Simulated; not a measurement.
# NH3 (singlet): from Hartree-Fock to the top rungs at distance N1–H4 = 1.414 Å, 6-31G, part 2 of 2

Gaussian basis; 6-31G, core rule «outside noble gas», up to 1 orbitals frozen. The steps go on from the part before.

### Step 9. CASSCF and MRCISD+Q, 2 electrons in 2 orbitals

in.yaml

```yaml
crystal:
  periodic: [false, false, false]
  atoms:
    - {symbol: N, position_ang: [0.011169, 0.019179, -0.075458]}
    - {symbol: H, position_ang: [0.949356, 0.032203, 0.304954]}
    - {symbol: H, position_ang: [-0.471777, 0.827460, 0.296726]}
    - {symbol: H, position_ang: [-0.632789, -1.126177, 0.446915]}
basis:
  gaussian: {orbitals: 6-31G}
correlation: {method: fic_mrcisd_q, electrons: outside_noble_gas, active_space: {window: {electrons: 2, orbitals: 2}}}
```

Launch:

```console
$ dft run in.yaml --threads 1 --pin off --events-out ev --progress --plain --max-ram 2393MiB
```

The program printed:

```text
Functional definition: HF
  name "HF"
  cite "Fock, Z. Phys. 61, 126 (1930) doi:10.1007/BF01340294"
  parent pbe
  exchange = exact_x
  correlation = 0
228 factors; integrals over basis functions are off by at most 2.8e-4 eV
mean field evaluation 1: about -1524.7602 eV, gradient 2.5e1 eV
mean field evaluation 2: about -1524.7580 eV, gradient 2.5e1 eV
mean field evaluation 4: about -1526.2937 eV, gradient 1.5e0 eV
mean field evaluation 8: about -1526.3075 eV, gradient 8.8e-5 eV
mean field -1526.30752673 eV, -56.0907670391 hartree, gradient 3.4e-6 eV, S^2 0.000000; 0 other end points of the search recorded, 0 dependent functions left out
reference -1526.30752673 eV, -56.0907670391 hartree; 5, 5 occupied and 10, 10 virtual orbitals, 228 factors
state -1527.28696231 eV, -56.1267606326 hartree
contracted CI cycle   1: correlation 0.00000000 eV, 0.0000000000 hartree, residual 1.48e1 eV
contracted CI cycle   2: correlation -2.74065661 eV, -0.1007172726 hartree, residual 2.82e0 eV
contracted CI cycle   3: correlation -2.86475975 eV, -0.1052779791 hartree, residual 7.38e-1 eV
contracted CI cycle   4: correlation -2.87341015 eV, -0.1055958754 hartree, residual 1.65e-1 eV
contracted CI cycle   5: correlation -2.87390872 eV, -0.1056141975 hartree, residual 4.88e-2 eV
contracted CI cycle   6: correlation -2.87396524 eV, -0.1056162746 hartree, residual 2.17e-2 eV
contracted CI cycle   7: correlation -2.87397628 eV, -0.1056166803 hartree, residual 8.93e-3 eV
contracted CI cycle   8: correlation -2.87397813 eV, -0.1056167484 hartree, residual 3.58e-3 eV
contracted CI cycle   9: correlation -2.87397842 eV, -0.1056167589 hartree, residual 1.38e-3 eV
state -1527.28696231 eV, -56.1267606326 hartree; corrected -1530.28250934 eV, -56.2368449556 hartree
Total energy: -1530.28250934 eV, -56.2368449556 hartree
```

It took 0.18 s on 1 thread of Arm Neoverse V2, shared host.

From the report: 4 determinants; active occupations 1.92, 0.08.

### Step 10. CASSCF and NEVPT2, 2 electrons in 2 orbitals

in.yaml: that of step 9 with these lines changed.

```diff
@@ -9,2 +9,2 @@
   gaussian: {orbitals: 6-31G}
-correlation: {method: fic_mrcisd_q, electrons: outside_noble_gas, active_space: {window: {electrons: 2, orbitals: 2}}}
+correlation: {method: sc_nevpt2, electrons: outside_noble_gas, active_space: {window: {electrons: 2, orbitals: 2}}}
```

The command is unchanged.

The program printed:

```text
Functional definition: HF
  name "HF"
  cite "Fock, Z. Phys. 61, 126 (1930) doi:10.1007/BF01340294"
  parent pbe
  exchange = exact_x
  correlation = 0
228 factors; integrals over basis functions are off by at most 2.8e-4 eV
mean field evaluation 1: about -1524.7602 eV, gradient 2.5e1 eV
mean field evaluation 2: about -1524.7580 eV, gradient 2.5e1 eV
mean field evaluation 4: about -1526.2937 eV, gradient 1.5e0 eV
mean field evaluation 8: about -1526.3075 eV, gradient 8.8e-5 eV
mean field -1526.30752673 eV, -56.0907670391 hartree, gradient 3.4e-6 eV, S^2 0.000000; 0 other end points of the search recorded, 0 dependent functions left out
reference -1526.30752673 eV, -56.0907670391 hartree; 5, 5 occupied and 10, 10 virtual orbitals, 228 factors
state -1527.28696231 eV, -56.1267606326 hartree
state -1527.28696231 eV, -56.1267606326 hartree; corrected -1529.98413065 eV, -56.2258797410 hartree
Total energy: -1529.98413065 eV, -56.2258797410 hartree
```

It took 0.09 s on 1 thread of Arm Neoverse V2, shared host.

From the report: 4 determinants; active occupations 1.92, 0.08.

### Step 11. CASSCF and MRCISD+Q, 8 electrons in 7 orbitals

in.yaml: that of step 10 with these lines changed.

```diff
@@ -9,2 +9,2 @@
   gaussian: {orbitals: 6-31G}
-correlation: {method: sc_nevpt2, electrons: outside_noble_gas, active_space: {window: {electrons: 2, orbitals: 2}}}
+correlation: {method: fic_mrcisd_q, electrons: outside_noble_gas, active_space: {window: {electrons: 8, orbitals: 7}, shells: [{species: H, l: s, shell: 1}, {species: "N", l: s, shell: 2}, {species: "N", l: p, shell: 2}]}}
```

Launched as before.

The program printed:

```text
Functional definition: HF
  name "HF"
  cite "Fock, Z. Phys. 61, 126 (1930) doi:10.1007/BF01340294"
  parent pbe
  exchange = exact_x
  correlation = 0
346 factors; integrals over basis functions are off by at most 2.0e-8 eV
mean field evaluation 1: about -1524.7602 eV, gradient 2.5e1 eV
mean field evaluation 2: about -1524.7580 eV, gradient 2.5e1 eV
mean field evaluation 4: about -1526.2937 eV, gradient 1.5e0 eV
mean field evaluation 8: about -1526.3075 eV, gradient 8.8e-5 eV
mean field -1526.30752706 eV, -56.0907670512 hartree, gradient 3.4e-6 eV, S^2 0.000000; 0 other end points of the search recorded, 0 dependent functions left out
reference -1526.30752706 eV, -56.0907670512 hartree; 5, 5 occupied and 10, 10 virtual orbitals, 346 factors
state -1528.83299635 eV, -56.1835763355 hartree
contracted CI cycle   1: correlation 0.00000000 eV, 0.0000000000 hartree, residual 1.03e1 eV
contracted CI cycle   2: correlation -1.37792124 eV, -0.0506376717 hartree, residual 2.28e0 eV
contracted CI cycle   3: correlation -1.44467076 eV, -0.0530906713 hartree, residual 5.31e-1 eV
contracted CI cycle   4: correlation -1.44814550 eV, -0.0532183655 hartree, residual 1.38e-1 eV
contracted CI cycle   5: correlation -1.44840178 eV, -0.0532277836 hartree, residual 3.82e-2 eV
contracted CI cycle   6: correlation -1.44842034 eV, -0.0532284657 hartree, residual 1.02e-2 eV
contracted CI cycle   7: correlation -1.44842184 eV, -0.0532285208 hartree, residual 2.49e-3 eV
contracted CI cycle   8: correlation -1.44842193 eV, -0.0532285240 hartree, residual 5.91e-4 eV
state -1528.83299635 eV, -56.1835763355 hartree; corrected -1530.31216685 eV, -56.2379348489 hartree
Total energy: -1530.31216685 eV, -56.2379348489 hartree
Checks for a lower state left out: starts, orbital_swaps
```

Run time: 0.87 s. Hardware: 1 thread of Arm Neoverse V2, shared host.

From the report: 625 determinants; active occupations 2.00, 1.98, 1.98, 1.93, 0.07, 0.02, 0.02.

### Step 12. CASSCF and NEVPT2, 8 electrons in 7 orbitals

in.yaml

```yaml
crystal:
  periodic: [false, false, false]
  atoms:
    - {symbol: N, position_ang: [0.011169, 0.019179, -0.075458]}
    - {symbol: H, position_ang: [0.949356, 0.032203, 0.304954]}
    - {symbol: H, position_ang: [-0.471777, 0.827460, 0.296726]}
    - {symbol: H, position_ang: [-0.632789, -1.126177, 0.446915]}
basis:
  gaussian: {orbitals: 6-31G}
correlation: {method: sc_nevpt2, electrons: outside_noble_gas, active_space: {window: {electrons: 8, orbitals: 7}, shells: [{species: H, l: s, shell: 1}, {species: "N", l: s, shell: 2}, {species: "N", l: p, shell: 2}]}}
```

Launched as before.

The program printed:

```text
Functional definition: HF
  name "HF"
  cite "Fock, Z. Phys. 61, 126 (1930) doi:10.1007/BF01340294"
  parent pbe
  exchange = exact_x
  correlation = 0
346 factors; integrals over basis functions are off by at most 2.0e-8 eV
mean field evaluation 1: about -1524.7602 eV, gradient 2.5e1 eV
mean field evaluation 2: about -1524.7580 eV, gradient 2.5e1 eV
mean field evaluation 4: about -1526.2937 eV, gradient 1.5e0 eV
mean field evaluation 8: about -1526.3075 eV, gradient 8.8e-5 eV
mean field -1526.30752706 eV, -56.0907670512 hartree, gradient 3.4e-6 eV, S^2 0.000000; 0 other end points of the search recorded, 0 dependent functions left out
reference -1526.30752706 eV, -56.0907670512 hartree; 5, 5 occupied and 10, 10 virtual orbitals, 346 factors
state -1528.83299635 eV, -56.1835763355 hartree
state -1528.83299635 eV, -56.1835763355 hartree; corrected -1530.04178244 eV, -56.2279984050 hartree
Total energy: -1530.04178244 eV, -56.2279984050 hartree
Checks for a lower state left out: starts, orbital_swaps
```

It took 0.51 s on 1 thread of Arm Neoverse V2, shared host.

From the report: 625 determinants; active occupations 2.00, 1.98, 1.98, 1.93, 0.07, 0.02, 0.02.

### Step 13. Full CI

in.yaml

```yaml
crystal:
  periodic: [false, false, false]
  atoms:
    - {symbol: N, position_ang: [0.011169, 0.019179, -0.075458]}
    - {symbol: H, position_ang: [0.949356, 0.032203, 0.304954]}
    - {symbol: H, position_ang: [-0.471777, 0.827460, 0.296726]}
    - {symbol: H, position_ang: [-0.632789, -1.126177, 0.446915]}
basis:
  gaussian: {orbitals: 6-31G}
correlation: {method: fci, electrons: outside_noble_gas}
```

Same command.

The program printed:

```text
Functional definition: HF
  name "HF"
  cite "Fock, Z. Phys. 61, 126 (1930) doi:10.1007/BF01340294"
  parent pbe
  exchange = exact_x
  correlation = 0
346 factors; integrals over basis functions are off by at most 2.0e-8 eV
mean field evaluation 1: about -1524.7602 eV, gradient 2.5e1 eV
mean field evaluation 2: about -1524.7580 eV, gradient 2.5e1 eV
mean field evaluation 4: about -1526.2937 eV, gradient 1.5e0 eV
mean field evaluation 8: about -1526.3075 eV, gradient 8.8e-5 eV
mean field -1526.30752706 eV, -56.0907670512 hartree, gradient 3.4e-6 eV, S^2 0.000000; 0 other end points of the search recorded, 0 dependent functions left out
1 core orbitals not correlated: weight in the atoms' cores, before any rotation towards them, 1.000 or more for the frozen orbitals, at most 0.000 for the correlated occupied ones
reference -1526.30752706 eV, -56.0907670512 hartree; 4, 4 occupied and 10, 10 virtual orbitals, 346 factors
state -1530.31400191 eV, -56.2380022863 hartree
Total energy: -1530.31400191 eV, -56.2380022863 hartree
```

Run time: 1.4 s. Hardware: 1 thread of Arm Neoverse V2, shared host.

From the report: 501,761 determinants, symmetry A'.

### Step 14. Natural occupations

Natural occupations of the FCI state about the gap (report; correlated orbitals 1 to 10): 1.983, 1.971, 1.967, 1.922, 0.074, 0.027, 0.025, 0.016, 0.005, 0.004. The count of effectively unpaired electrons, Σ n²(2 − n)², is 0.06; a single determinant of this spin has 0.

### Step 15. The ladder

The yardstick is full CI for this spin, exact in this basis with these frozen cores. Rows without a time come out of other runs: HF, MP2 and CCSD of CCSD(T), CCSDT of CCSDT(Q), CASSCF and MRCISD of the multireference runs.

Differences are taken before rounding.

```csv
method,energy from the lowest RHF (meV),from FCI (meV),time
RHF,0.0,+4006.5,
RMP2,-3468.8,+537.6,
CISD,-3725.2,+281.3,0.18 s
RCCSD,-3925.4,+81.0,
RCCSD(T),-3990.5,+16.0,0.12 s
BCCD(T),-3989.7,+16.8,0.15 s
RCCSDT,-3995.5,+11.0,
CISDTQ,-3996.0,+10.4,0.42 s
RCCSDT(Q),-4006.4,0.0,0.33 s
RCCSDTQ,-4005.6,+0.8,1.4 s
CASSCF pair,-979.4,+3027.0,
NEVPT2 pair,-3676.6,+329.9,0.09 s
MRCISD pair,-3853.4,+153.1,
MRCISD+Q pair,-3975.0,+31.5,0.18 s
CASSCF valence,-2525.5,+1481.0,
NEVPT2 valence,-3734.3,+272.2,0.51 s
MRCISD valence,-3973.9,+32.6,
MRCISD+Q valence,-4004.6,+1.8,0.87 s
FCI,-4006.5,0,1.4 s
```

Among the levels timed on like hardware and quicker than the yardstick, those that no quicker one beats, quickest first: NEVPT2 pair (0.09 s, +329.9 meV); RCCSD(T) (0.12 s, +16.0 meV); RCCSDT(Q) (0.33 s, 0.0 meV). Runs this short are mostly start-up, so their order is noise.

### Step 16. Results

What follows sums up all 2 parts.

| quantity | value |
| --- | --- |
| FCI below the RHF energy | -4.0065 eV |
| RMP2 from FCI | +537.6 meV |
| RCCSD from FCI | +81.0 meV |
| RCCSD(T) from FCI | +16.0 meV |
| RCCSDT(Q) from FCI | 0.0 meV |
| NEVPT2 pair from FCI | +329.9 meV |
| MRCISD+Q pair from FCI | +31.5 meV |
| NEVPT2 valence from FCI | +272.2 meV |
| levels within 1 kcal/mol (43 meV) | RCCSD(T), BCCD(T), RCCSDT, CISDTQ, RCCSDT(Q), RCCSDTQ, MRCISD+Q pair, MRCISD valence, MRCISD+Q valence |
| T1 diagnostic | 0.010 |
| effectively unpaired electrons | 0.06 |

RCCSD(T) misses by +16.0 meV, 0.4 % of the correlation energy. One determinant dominates. Of the multireference levels listed MRCISD+Q valence comes nearest in total energy (+1.8 meV), which doesn't show that its space is the better one. These misses are within one basis, not against nature.
